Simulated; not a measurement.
Data sheet: BaZrO$_{3}$ (DFT)

BaZrO$_{3}$ (cubic perovskite, Pm-3m), a = 4.2050 Å, b = 4.2050 Å, c = 4.2050 Å, α = 90.00°, β = 90.00°, γ = 90.00°.

Space group Pm-3m (No. 221), cubic perovskite; conventional cell a = 4.2050 Å, b = 4.2050 Å, c = 4.2050 Å, α = 90.00°, β = 90.00°, γ = 90.00°.

Method: r²SCAN (plane waves, PAW). Structure relaxed to zero pressure with the same functional. Other levels are named where they apply.

### Cell and energy

```json
{
  "volume_per_atom": "14.87 Å³",
  "density": "6.18 g/cm³",
  "Formation energy from the elements (no fitted shifts)": "-345 kJ/mol of atoms"
}
```

### Electronic structure

```json
{
  "band_gap": "3.73 eV (indirect)",
  "valence_band_maximum": "at R",
  "conduction_band_minimum": "at Γ",
  "smallest_direct_gap_on_the_standard_path": "3.96 eV",
  "Electron effective mass, band 1 of 3 at the edge": "2.8 along [100], 0.71 along [110], 0.57 along [111] (mₑ)",
  "Electron effective mass, band 2 of 3 at the edge": "0.36 along [100], 0.59 along [110], 0.49 along [111] (mₑ)",
  "Electron effective mass, band 3 of 3 at the edge": "0.36 along [100], 0.37 along [110], 0.49 along [111] (mₑ)",
  "Electron effective mass with spin–orbit coupling, band 1 of 2 at the edge": "0.87 along [100], 0.65 along [110], 0.54 along [111] (mₑ)",
  "Electron effective mass with spin–orbit coupling, band 2 of 2 at the edge": "0.37 along [100], 0.43 along [110], 0.49 along [111] (mₑ)",
  "HSE06 gap on the r²SCAN cell": "4.69 eV",
  "Gap with spin–orbit coupling": "3.70 eV"
}
```

### Mechanics

```json
{
 "Bulk modulus (Birch–Murnaghan fit)": "163 GPa",
 "Pressure derivative B′": "4.4",
 "Elastic constants (relaxed ions, GPa)": "C11 = 319, C12 = 85.5, C44 = 91.0",
 "mechanical_stability": "stable (all eigenvalues of C positive)",
 "hill_bulk_and_shear_moduli": "163 and 101 GPa",
 "Young's modulus": "250 GPa",
 "Poisson's ratio": "0.24",
 "debye_temperature_from_the_elastic_constants": "542 K"
}
```

### Dielectric response

```json
{
  "Electronic dielectric constant ε∞ (DFPT)": "4.48",
  "Static dielectric constant ε0 (ions relaxed, cell fixed)": "54.1",
  "Born charges (a third of the trace)": "O -2.91, Ba +2.71, Zr +6.01 e"
}
```

### Phonons

```json
{
  "Highest zone-centre frequency (without LO–TO term)": "61.4 meV",
  "zone_centre_stability": "no imaginary mode at Γ",
  "dynamical_stability_on_the_path": "unstable, down to 22i cm⁻¹"
}
```

### Charges

```json
{
  "bader_charges": "O -1.41, Ba +1.58, Zr +2.64 e"
}
```

Measured values beside these (the calculation is for a static lattice, so differences also hold thermal and zero-point effects unless the basis says static lattice):

| quantity | measured | r²SCAN | basis and source |
|---|---|---|---|
| gap (eV) | 5.30 | 3.73 (3.70 with spin–orbit coupling); HSE06 4.69 | optical gap; temperature not stated; as given in Woong-Jhae Lee, Hyung Joon Kim, Jeonghun Kang et al., Annual Review of Materials Research (2017), arXiv:1707.09778 |
| a (Å) | 4.191 | 4.205 | temperature not stated; as given in arXiv:1010.1170 |
| B₀ (GPa) | 189 | 163 | temperature not stated; as given in M. Sepliarsky, R. Machado, S. Tinte et al., Physical review. B. (2023), arXiv:2212.03924 |
| ε0 | 47.0 | 54.1 | 0 K or low temperature; 0 K; as given in arXiv:cond-mat/0603674 |
| ΔH_f (eV/atom) | -3.69 | -3.57 | room temperature; 298 K; as given in arXiv:1811.08952 |

Symmetry was held in the r²SCAN relaxation. No spin polarisation was allowed. The references are the lowest solids computed at this level, not always the standard phases (solids in place of the gases). Spin–orbit coupling is left out wherever it is not named.

Potentials: the later of the program's two PAW sets.
